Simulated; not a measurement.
# C2H3N: a spread of methods and bases

How do the results and run time of C2H3N respond when the settings are drawn wide?

Program: an electronic-structure code, Gaussian basis. Level of theory: the settings change from run to run. These are calculated values, not measurements.

### 1 The geometry

The structure was relaxed beforehand with PBE0-D4 in a triple-zeta def2 set.

SMILES `C=C=N`, 6 atoms, charge 0, spin multiplicity 1.

Atoms are counted from 1 here; the program's logs count them from 0.

Bond lengths: C1–C2 1.305 Å, C1–H4 1.081 Å, C1–H5 1.081 Å, C2–N3 1.217 Å, N3–H6 1.018 Å. Angles: C2–C1–H4 120.2°, C2–C1–H5 120.2°, H4–C1–H5 119.6°, C1–C2–N3 174.5°, C2–N3–H6 116.2°.

### 2 B97M-V/aug-cc-pVTZ

in.yaml reads:

```yaml
crystal:
  periodic: [false, false, false]
  atoms:
    - {symbol: C, position_ang: [-0.735416, -0.035607, -0.632015]}
    - {symbol: C, position_ang: [0.189077, 0.098586, 0.279666]}
    - {symbol: N, position_ang: [0.982345, 0.304171, 1.179982]}
    - {symbol: H, position_ang: [-0.709518, 0.571218, -1.526629]}
    - {symbol: H, position_ang: [-1.525894, -0.762036, -0.502489]}
    - {symbol: H, position_ang: [1.841607, -0.240430, 1.155386]}
basis:
  gaussian: {orbitals: aug-cc-pVTZ}
hamiltonian: {xc: {name: B97M-V}}
```

The run is started by

```sh
> dft run in.yaml --threads 2 --pin off --events-out ev --progress --plain --max-ram 4352MiB
```

The program printed:

```text
Functional definition: B97M-V
  name "B97M-V"
  cite "Mardirossian & Head-Gordon, J. Chem. Phys. 142, 074111 (2015) doi:10.1063/1.4907719"
  cite "Becke, J. Chem. Phys. 107, 8554 (1997) doi:10.1063/1.475007"
  cite "Vydrov & Van Voorhis, J. Chem. Phys. 133, 244103 (2010) doi:10.1063/1.3521275"
  # Of w^i u^j: cxij and so on, Table III.
  parameter cx00 = 1.000
  parameter cx01 = 1.308
  parameter cx02 = 1.901
  parameter cx10 = 0.416
  parameter cx11 = 3.070
  parameter css00 = 1.000
  parameter css02 = -1.855
  parameter css10 = -5.668
  parameter css32 = -20.497
  parameter css42 = -20.364
  parameter cos00 = 1.000
  parameter cos01 = 1.573
  parameter cos03 = -6.298
  parameter cos10 = 2.535
  parameter cos32 = -6.427
  parameter b = 6.0
  parameter c = 0.01
  gx(w, u) = cx00 + cx01*u + cx02*u^2 + (cx10 + cx11*u)*w
  gss(w, u) = css00 + css02*u^2 + css10*w + (css32*w^3 + css42*w^4)*u^2
  gos(w, u) = cos00 + cos01*u + cos03*u^3 + cos10*w + cos32*w^3*u^2
  exchange = spin_sum(e_x_unif_s*gx(b97_w, b97_u_x))
  correlation = spin_sum(e_c_pw_mod_same_spin*gss(b97_w, b97_u_same))
      + integral(e_c_pw_mod_opposite_spin*gos(b97_w_opposite, b97_u_opposite)) + vv10(b, c)
791 factors; their error is unknown
mean field evaluation 1: about -3605.0041 eV, gradient 5.8e1 eV
mean field evaluation 2: about -3601.0528 eV, gradient 6.8e1 eV
mean field evaluation 4: about -3612.3955 eV, gradient 8.5e0 eV
mean field evaluation 8: about -3612.5710 eV, gradient 2.0e-1 eV
mean field evaluation 16: about -3612.5443 eV, gradient 7.0e-5 eV
mean field -3612.54426991 eV, -132.7585532486 hartree, gradient 1.1e-5 eV, S^2 0.000000; 0 other end points of the search recorded, 0 dependent functions left out
reference -3612.54435556 eV, -132.7585563962 hartree; 11, 11 occupied and 196, 196 virtual orbitals, 791 factors
Total energy: -3612.54435556 eV, -132.7585563962 hartree
```

Wall time 6 s (2 threads of Arm Neoverse V2, shared host).

### 3 SVWN5/def2-mTZVP

Set apart from the defaults: charge +1, multiplicity 2, restricted open-shell orbitals, atoms shaken by 0.15 Å, the search for lower states set to full.

in.yaml reads:

```yaml
crystal:
  periodic: [false, false, false]
  atoms:
    - {symbol: C, position_ang: [-0.581925, 0.075101, -0.593356]}
    - {symbol: C, position_ang: [0.198879, 0.234609, 0.231490]}
    - {symbol: N, position_ang: [0.798689, 0.540991, 1.023900]}
    - {symbol: H, position_ang: [-0.866596, 0.799458, -1.691033]}
    - {symbol: H, position_ang: [-1.319638, -0.729519, -0.249671]}
    - {symbol: H, position_ang: [1.770957, -0.178354, 1.440325]}
basis:
  gaussian: {orbitals: def2-mTZVP}
total_charge: 1
magnetization: {spin_polarized: false, initial_magnetization: 1}
hamiltonian: {xc: {name: SVWN5}}
scf: {lower_state_search: full}
```

Same command.

The program printed (excerpt; [...] marks lines left out):

```text
Functional definition: SVWN5
  name "SVWN5"
  cite "Dirac, Proc. Camb. Phil. Soc. 26, 376 (1930) doi:10.1017/S0305004100016108"
  cite "Slater, Phys. Rev. 81, 385 (1951) doi:10.1103/PhysRev.81.385"
  cite "Vosko, Wilk & Nusair, Can. J. Phys. 58, 1200 (1980) doi:10.1139/p80-159"
[...]
638 factors; their error is unknown
[...]
mean field -3566.51044033 eV, -131.0668412144 hartree, gradient 4.7e-5 eV, S^2 0.750000; 5 other end points of the search recorded, 0 dependent functions left out
reference -3566.51046857 eV, -131.0668422524 hartree; 11, 10 occupied and 55, 56 virtual orbitals, 638 factors
Total energy: -3566.51046857 eV, -131.0668422524 hartree
```

Run time: 1.2 s. Hardware: 2 threads of Arm Neoverse V2, shared host.

### 4 wB97/def2-TZVPP

in.yaml reads:

```yaml
crystal:
  periodic: [false, false, false]
  atoms:
    - {symbol: C, position_ang: [-0.735416, -0.035607, -0.632015]}
    - {symbol: C, position_ang: [0.189077, 0.098586, 0.279666]}
    - {symbol: N, position_ang: [0.982345, 0.304171, 1.179982]}
    - {symbol: H, position_ang: [-0.709518, 0.571218, -1.526629]}
    - {symbol: H, position_ang: [-1.525894, -0.762036, -0.502489]}
    - {symbol: H, position_ang: [1.841607, -0.240430, 1.155386]}
basis:
  gaussian: {orbitals: def2-TZVPP}
hamiltonian: {xc: {name: wB97}}
output: {forces: true}
```

Same command.

The program printed (excerpt; [...] marks lines left out):

```text
Functional definition: wB97
  name "wB97"
  cite "Chai & Head-Gordon, J. Chem. Phys. 128, 084106 (2008) doi:10.1063/1.2834918"
  cite "Becke, J. Chem. Phys. 107, 8554 (1997) doi:10.1063/1.475007"
[...]
  # The coefficients of nought are those of the uniform gas.
[...]
      + integral(e_c_pw_opposite_spin*poly(b97_u_opposite, 1, cos1, cos2, cos3, cos4))
692 factors; their error is unknown
209 factors; integrals over basis functions are off by at most 2.3e-5 eV
[...]
mean field -3611.90984496 eV, -132.7352385618 hartree, gradient 3.8e-5 eV, S^2 0.000000; 0 other end points of the search recorded, 0 dependent functions left out
[...]
reference -3611.90983702 eV, -132.7352382701 hartree; 11, 11 occupied and 124, 124 virtual orbitals, 692 factors
Total energy: -3611.90983702 eV, -132.7352382701 hartree
Atom 0 at    -0.735416    -0.035607    -0.632015 Å, force    -0.135364    -0.051546    -0.173060 eV/Å
Atom 1 at     0.189077     0.098586     0.279666 Å, force    -0.097216     0.014110    -0.057855 eV/Å
Atom 2 at     0.982345     0.304171     1.179982 Å, force     0.288733    -0.012447     0.211751 eV/Å
Atom 3 at    -0.709518     0.571218    -1.526629 Å, force     0.025758     0.003478     0.022825 eV/Å
Atom 4 at    -1.525894    -0.762036    -0.502489 Å, force     0.026142     0.002230     0.023652 eV/Å
Atom 5 at     1.841607    -0.240430     1.155386 Å, force    -0.108052     0.044175    -0.027312 eV/Å
Dipole moment:     0.107945    -0.220386    -0.201063 e Å
```

Run time: 2.6 s. Hardware: 2 threads of Arm Neoverse V2, shared host.

Largest force 0.358 eV/Å, dipole 1.52 D.

### 5 CCSD/cc-pVDZ

Options: correlated electrons set to outside_noble_gas, 2 DIIS vectors.

Changes to in.yaml since step 4:

```diff
@@ -10,4 +10,4 @@
 basis:
-  gaussian: {orbitals: def2-TZVPP}
-hamiltonian: {xc: {name: wB97}}
-output: {forces: true}
+  gaussian: {orbitals: cc-pVDZ}
+hamiltonian: {xc: {name: HF}}
+correlation: {method: ccsd, electrons: outside_noble_gas, diis_vectors: 2}
```

Launched as before.

The program printed (excerpt; [...] marks lines left out):

```text
Functional definition: HF
  name "HF"
  cite "Fock, Z. Phys. 61, 126 (1930) doi:10.1007/BF01340294"
  parent pbe
[...]
530 factors; integrals over basis functions are off by at most 1.3e-3 eV
[...]
mean field -3588.81560087 eV, -131.8865407455 hartree, gradient 1.6e-6 eV, S^2 0.000000; 0 other end points of the search recorded, 0 dependent functions left out
3 core orbitals not correlated: weight in the atoms' cores, before any rotation towards them, 1.000 or more for the frozen orbitals, at most 0.000 for the correlated occupied ones
reference -3588.81560087 eV, -131.8865407455 hartree; 8, 8 occupied and 46, 46 virtual orbitals, 530 factors
second order -11.38716024 eV of doubles, -0.00000000 eV of singles
cycle   1  -11.62470815 eV  change   -2.4e-1 eV  update   8.9e-2
[...]
cycle  11  -12.05737534 eV  change    1.3e-5 eV  update   8.3e-6
Total energy: -3600.87297621 eV, -132.3296411164 hartree
```

Wall time 0.4 s (2 threads of Arm Neoverse V2, shared host).

T1 0.015.

### 6 SVWN5/def2-TZVP

Options: charge +1, multiplicity 2, coordinates scaled by 1.25, finite nuclei, relativity set to scalar.

in.yaml reads:

```yaml
crystal:
  periodic: [false, false, false]
  atoms:
    - {symbol: C, position_ang: [-0.919270, -0.044508, -0.790018]}
    - {symbol: C, position_ang: [0.236346, 0.123232, 0.349583]}
    - {symbol: N, position_ang: [1.227931, 0.380214, 1.474977]}
    - {symbol: H, position_ang: [-0.886897, 0.714022, -1.908286]}
    - {symbol: H, position_ang: [-1.907368, -0.952545, -0.628111]}
    - {symbol: H, position_ang: [2.302009, -0.300538, 1.444232]}
basis:
  gaussian: {orbitals: def2-TZVP, nuclear_model: gaussian}
total_charge: 1
magnetization: {spin_polarized: true, initial_magnetization: 1}
hamiltonian: {xc: {name: SVWN5}, pseudopotentials: {relativity: scalar}}
output: {forces: true}
```

Same command.

The program printed (excerpt; [...] marks lines left out):

```text
Functional definition: SVWN5
  name "SVWN5"
  cite "Dirac, Proc. Camb. Phil. Soc. 26, 376 (1930) doi:10.1017/S0305004100016108"
  cite "Slater, Phys. Rev. 81, 385 (1951) doi:10.1103/PhysRev.81.385"
  cite "Vosko, Wilk & Nusair, Can. J. Phys. 58, 1200 (1980) doi:10.1139/p80-159"
[...]
647 factors; their error is unknown
[...]
mean field -3566.82317349 eV, -131.0783339464 hartree, gradient 5.5e-5 eV, S^2 0.754758; 1 other end points of the search recorded, 0 dependent functions left out
[...]
reference -3566.82320429 eV, -131.0783350781 hartree; 11, 10 occupied and 100, 101 virtual orbitals, 647 factors
Total energy: -3566.82320429 eV, -131.0783350781 hartree
Relativity: scalar
Atom 0 at    -0.919270    -0.044508    -0.790018 Å, force     1.171395     0.323950     1.356758 eV/Å
Atom 1 at     0.236346     0.123232     0.349583 Å, force     3.602459     0.852119     3.983196 eV/Å
Atom 2 at     1.227931     0.380214     1.474977 Å, force    -4.502138    -3.786760    -8.523292 eV/Å
Atom 3 at    -0.886897     0.714022    -1.908286 Å, force     0.163524    -2.199557     3.549156 eV/Å
Atom 4 at    -1.907368    -0.952545    -0.628111 Å, force     3.171143     2.712456    -0.223959 eV/Å
Atom 5 at     2.302009    -0.300538     1.444232 Å, force    -3.606384     2.097793    -0.141859 eV/Å
Dipole moment:    -0.133887    -0.294369    -0.490211 e Å
```

Wall time 0.9 s (2 threads of Arm Neoverse V2, shared host).

Largest force 10.356 eV/Å, ⟨S²⟩ 0.755.

### 7 B97/ANO-RCC-VTZP

This run has charge -1, multiplicity 2, restricted open-shell orbitals, atoms shaken by 0.08 Å.

in.yaml reads:

```yaml
crystal:
  periodic: [false, false, false]
  atoms:
    - {symbol: C, position_ang: [-0.719268, -0.120938, -0.653831]}
    - {symbol: C, position_ang: [0.185000, 0.018126, 0.243245]}
    - {symbol: N, position_ang: [1.009072, 0.307924, 1.184759]}
    - {symbol: H, position_ang: [-0.524417, 0.658274, -1.447928]}
    - {symbol: H, position_ang: [-1.443568, -0.729262, -0.571776]}
    - {symbol: H, position_ang: [1.745233, -0.218839, 1.187227]}
basis:
  gaussian: {orbitals: ANO-RCC-VTZP}
total_charge: -1
magnetization: {spin_polarized: false, initial_magnetization: 1}
hamiltonian: {xc: {name: B97}}
output: {forces: true}
```

The command is unchanged.

The program printed (excerpt; [...] marks lines left out):

```text
Functional definition: B97
  name "B97"
  cite "Becke, J. Chem. Phys. 107, 8554 (1997) doi:10.1063/1.475007"
[...]
      + integral(e_c_pw_opposite_spin*poly(b97_u_opposite, cos0, cos1, cos2))
824 factors; their error is unknown
[...]
mean field -3611.28372608 eV, -132.7122291174 hartree, gradient 7.8e-6 eV, S^2 0.750000; 11 other end points of the search recorded, 0 dependent functions left out
[...]
reference -3611.28377268 eV, -132.7122308298 hartree; 12, 11 occupied and 120, 121 virtual orbitals, 824 factors
Total energy: -3611.28377268 eV, -132.7122308298 hartree
Relativity: scalar
Atom 0 at    -0.719268    -0.120938    -0.653831 Å, force     4.845630     5.418717    -1.913615 eV/Å
Atom 1 at     0.185000     0.018126     0.243245 Å, force     3.024405     0.242814     4.415040 eV/Å
Atom 2 at     1.009072     0.307924     1.184759 Å, force    -7.763172     3.415100    -2.495571 eV/Å
Atom 3 at    -0.524417     0.658274    -1.447928 Å, force    -0.798619    -0.964192     0.035564 eV/Å
Atom 4 at    -1.443568    -0.729262    -0.571776 Å, force    -5.185386    -4.110305     0.036175 eV/Å
Atom 5 at     1.745233    -0.218839     1.187227 Å, force     5.877142    -4.002134    -0.077593 eV/Å
Dipole moment:     0.135904    -0.143010     0.439242 e Å
```

It took 16 s on 2 threads of Arm Neoverse V2, shared host; peak memory 0.38 GiB.

Largest force 8.841 eV/Å.

### 8 r2SCAN0/6-31G

Options: atoms shaken by 0.08 Å, high accuracy, the search for lower states set to light.

in.yaml reads:

```yaml
crystal:
  periodic: [false, false, false]
  atoms:
    - {symbol: C, position_ang: [-0.866054, 0.068761, -0.838088]}
    - {symbol: C, position_ang: [0.185145, 0.163975, 0.290024]}
    - {symbol: N, position_ang: [0.979093, 0.359598, 1.133693]}
    - {symbol: H, position_ang: [-0.696032, 0.613425, -1.522534]}
    - {symbol: H, position_ang: [-1.535094, -0.658792, -0.455601]}
    - {symbol: H, position_ang: [1.842817, -0.146763, 1.211563]}
basis:
  gaussian: {orbitals: 6-31G}
hamiltonian: {xc: {name: r2SCAN0}}
accuracy: high
scf: {lower_state_search: light}
output: {forces: true}
```

Launched as before.

The program printed (excerpt; [...] marks lines left out):

```text
Functional definition: r2SCAN0
  name "r2SCAN0"
  cite "Bursch, Neugebauer, Ehlert & Grimme, J. Chem. Phys. 156, 134105 (2022) doi:10.1063/5.0086040"
  cite "Furness, Kaplan, Ning, Perdew & Sun, J. Phys. Chem. Lett. 11, 8208 (2020) doi:10.1021/acs.jpclett.0c02405"
  cite "Furness, Kaplan, Ning, Perdew & Sun, J. Phys. Chem. Lett. 11, 9248 (2020) doi:10.1021/acs.jpclett.0c03077"
  parent r2scan
[...]
818 factors; integrals over basis functions are off by at most 3.2e-9 eV
[...]
mean field -3604.82287693 eV, -132.4747972906 hartree, gradient 8.1e-8 eV, S^2 0.000000; 0 other end points of the search recorded, 0 dependent functions left out
[...]
reference -3604.82287724 eV, -132.4747973018 hartree; 11, 11 occupied and 22, 22 virtual orbitals, 818 factors
Total energy: -3604.82287724 eV, -132.4747973018 hartree
Atom 0 at    -0.866054     0.068761    -0.838088 Å, force     3.824616    -7.071799    16.259632 eV/Å
Atom 1 at     0.185145     0.163975     0.290024 Å, force    -7.452428    -0.266815    -8.658769 eV/Å
Atom 2 at     0.979093     0.359598     1.133693 Å, force     2.660597     0.373208     2.911251 eV/Å
Atom 3 at    -0.696032     0.613425    -1.522534 Å, force     1.583882     7.242996    -9.904747 eV/Å
Atom 4 at    -1.535094    -0.658792    -0.455601 Å, force    -1.153458    -0.225807    -1.028333 eV/Å
Atom 5 at     1.842817    -0.146763     1.211563 Å, force     0.536791    -0.051782     0.420965 eV/Å
Dipole moment:     0.311381    -0.255529    -0.026468 e Å
```

Wall time 1.7 s (2 threads of Arm Neoverse V2, shared host).

Largest force 18.139 eV/Å, dipole 1.94 D.

### 9 LC-wPBE/def2-TZVP

Set apart from the defaults: atoms shaken by 0.03 Å, density fitting with cc-pVTZ-jkfit, finite nuclei.

in.yaml reads:

```yaml
crystal:
  periodic: [false, false, false]
  atoms:
    - {symbol: C, position_ang: [-0.727899, -0.050775, -0.626934]}
    - {symbol: C, position_ang: [0.212718, 0.123541, 0.283743]}
    - {symbol: N, position_ang: [0.972929, 0.330163, 1.144664]}
    - {symbol: H, position_ang: [-0.690108, 0.586321, -1.555824]}
    - {symbol: H, position_ang: [-1.501696, -0.741197, -0.496107]}
    - {symbol: H, position_ang: [1.860297, -0.280563, 1.227157]}
basis:
  gaussian: {orbitals: def2-TZVP, fitting: {mean_field: cc-pVTZ-jkfit}, nuclear_model: gaussian}
hamiltonian: {xc: {name: LC-wPBE}}
```

The command is unchanged.

The program printed (excerpt; [...] marks lines left out):

```text
Functional definition: LC-wPBE
  name "LC-wPBE"
  cite "Vydrov & Scuseria, J. Chem. Phys. 125, 234109 (2006) doi:10.1063/1.2409292"
  cite "Heyd & Scuseria, J. Chem. Phys. 120, 7274 (2004) doi:10.1063/1.1668634"
  cite "Ernzerhof & Perdew, J. Chem. Phys. 109, 3313 (1998) doi:10.1063/1.476928"
  cite "Perdew, Burke & Ernzerhof, Phys. Rev. Lett. 77, 3865 (1996) doi:10.1103/PhysRevLett.77.3865"
  parent pbe
[...]
327 factors; integrals over basis functions are off by at most 4.9e-1 eV
327 factors; integrals over basis functions are off by at most 3.7e-6 eV
[...]
mean field -3609.78681553 eV, -132.6572186695 hartree, gradient 1.9e-5 eV, S^2 0.000000; 0 other end points of the search recorded, 0 dependent functions left out
reference -3609.78681554 eV, -132.6572186697 hartree; 11, 11 occupied and 100, 100 virtual orbitals, 327 factors
Total energy: -3609.78681554 eV, -132.6572186697 hartree
```

Wall time 0.7 s (2 threads of Arm Neoverse V2, shared host).

### 10 BLYP/def2-mTZVP

This run has atoms shaken by 0.03 Å, D3(BJ) with three-body dispersion, the search for lower states set to full.

in.yaml reads:

```yaml
crystal:
  periodic: [false, false, false]
  atoms:
    - {symbol: C, position_ang: [-0.757144, 0.036565, -0.640728]}
    - {symbol: C, position_ang: [0.200438, 0.111806, 0.286331]}
    - {symbol: N, position_ang: [1.003831, 0.366515, 1.164251]}
    - {symbol: H, position_ang: [-0.700872, 0.568393, -1.534005]}
    - {symbol: H, position_ang: [-1.518840, -0.743098, -0.476864]}
    - {symbol: H, position_ang: [1.843403, -0.197144, 1.142106]}
basis:
  gaussian: {orbitals: def2-mTZVP}
hamiltonian: {xc: {name: BLYP}, dispersion: d3bjatm}
scf: {lower_state_search: full}
```

Same command.

The program printed:

```text
Functional definition: BLYP
  name "BLYP"
  cite "Becke, Phys. Rev. A 38, 3098 (1988) doi:10.1103/PhysRevA.38.3098"
  cite "Lee, Yang & Parr, Phys. Rev. B 37, 785 (1988) doi:10.1103/PhysRevB.37.785"
  parameter beta = 0.0042
  parameter a = 0.04918
  parameter b = 0.132
  parameter c = 0.2533
  parameter d = 0.349
  exchange = b88_x(beta = beta)
  correlation = lyp_c(a = a, b = b, c = c, d = d)
638 factors; their error is unknown
mean field evaluation 1: about -3601.2593 eV, gradient 6.9e1 eV
mean field evaluation 2: about -3589.3473 eV, gradient 9.3e1 eV
mean field evaluation 4: about -3610.9382 eV, gradient 1.2e1 eV
mean field evaluation 8: about -3611.2652 eV, gradient 1.2e-1 eV
mean field evaluation 16: about -3611.2400 eV, gradient 4.8e-5 eV
mean field -3611.23999607 eV, -132.7106220693 hartree, gradient 4.8e-5 eV, S^2 0.000000; 0 other end points of the search recorded, 0 dependent functions left out
reference -3611.24026266 eV, -132.7106318663 hartree; 11, 11 occupied and 55, 55 virtual orbitals, 638 factors
Total energy: -3611.40238015 eV, -132.7165895740 hartree
```

Wall time 0.5 s (2 threads of Arm Neoverse V2, shared host).

### 11 The runs in one table

```tsv
level	charge	multiplicity	geometry	functions	energy (eV)	time
B97M-V/aug-cc-pVTZ	0	1	relaxed	207	-3612.544	6 s
SVWN5/def2-mTZVP	1	2	shaken	66	-3566.510	1.2 s
wB97/def2-TZVPP	0	1	relaxed	135	-3611.910	2.6 s
CCSD/cc-pVDZ	0	1	relaxed	57	-3600.873	0.4 s
SVWN5/def2-TZVP	1	2	scaled	111	-3566.823	0.9 s
B97/ANO-RCC-VTZP	-1	2	shaken	132	-3611.284	16 s
r2SCAN0/6-31G	0	1	shaken	33	-3604.823	1.7 s
LC-wPBE/def2-TZVP	0	1	shaken	111	-3609.787	0.7 s
BLYP/def2-mTZVP	0	1	shaken	66	-3611.402	0.5 s
```

### 12 Outcome

```
                                         quantity                   value
                                             runs                       9
                                         quickest     CCSD/cc-pVDZ, 0.4 s
                                          slowest  B97/ANO-RCC-VTZP, 16 s
spread of total energies, same state and geometry                 11.7 eV
```

In words: Run time spans a factor of 40, from CCSD/cc-pVDZ to B97/ANO-RCC-VTZP. The jobs differ in tasks and options as well as level. Total energies at one charge and spin differ by 12 eV between levels, so only differences within one level mean anything. At the PBE0-D4/def2-TZVP geometry and in the same state, runs without warnings or point charges leave forces up to 0.36 eV/Å (wB97/def2-TZVPP), against 18.1 eV/Å where the atoms were moved.
